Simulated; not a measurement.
According to DFT-PBE with PAW potentials, ReB₂ in the hexagonal phase (P6_3/mmc; Re on 2c, B on 4f) relaxes to a = 2.910 Å, c = 7.496 Å. Its formation energy from the elements is -431 meV/atom, with no fitted shifts.

Electronic character: metallic (no gap). Gap from PBE with spin–orbit coupling: none (metallic).

An equation-of-state fit gives a bulk modulus of 331 GPa. The relaxed-ion elastic constants in GPa are C11 = 638, C12 = 156, C13 = 123, C33 = 1020, C44 = 264. The elastic constants imply a Debye temperature near 733 K. The highest mode at Γ lies at 778 cm⁻¹. Bader charges are Re +0.53, B -0.26 e.

Measured, for comparison: ΔH_f (eV/atom) -0.22 [room temperature; 298 K; as given in Amanda Wang, Ryan Kingsbury, Matthew McDermott et al., Scientific Reports (2021), doi:10.1038/s41598-021-94550-5] against -0.43. The calculation is for a static lattice.

The workflow started from a Materials Project entry (that database holds measured and hypothetical structures alike); the Crystallography Open Database files this formula in space group No. 194, but the cells were not matched. Its standing as an ambient phase is unchecked. The cell was relaxed with PBE under the symmetry of its start; of distortions, only those at the zone centre were tested. No spin polarisation was allowed. As this level gives no gap, shear constants depend on the k-mesh and smearing (Fermi–Dirac, 0.1 eV here). As this level gives no gap, phonon frequencies hold no LO–TO term and depend on the k-mesh and smearing (Fermi–Dirac, 0.1 eV here). The references are the lowest solids computed at this level, not always the standard phases. Scalar-relativistic: spin–orbit coupling is off unless named, which matters more the heavier the elements.

Potentials: the later of the program's two PAW sets.
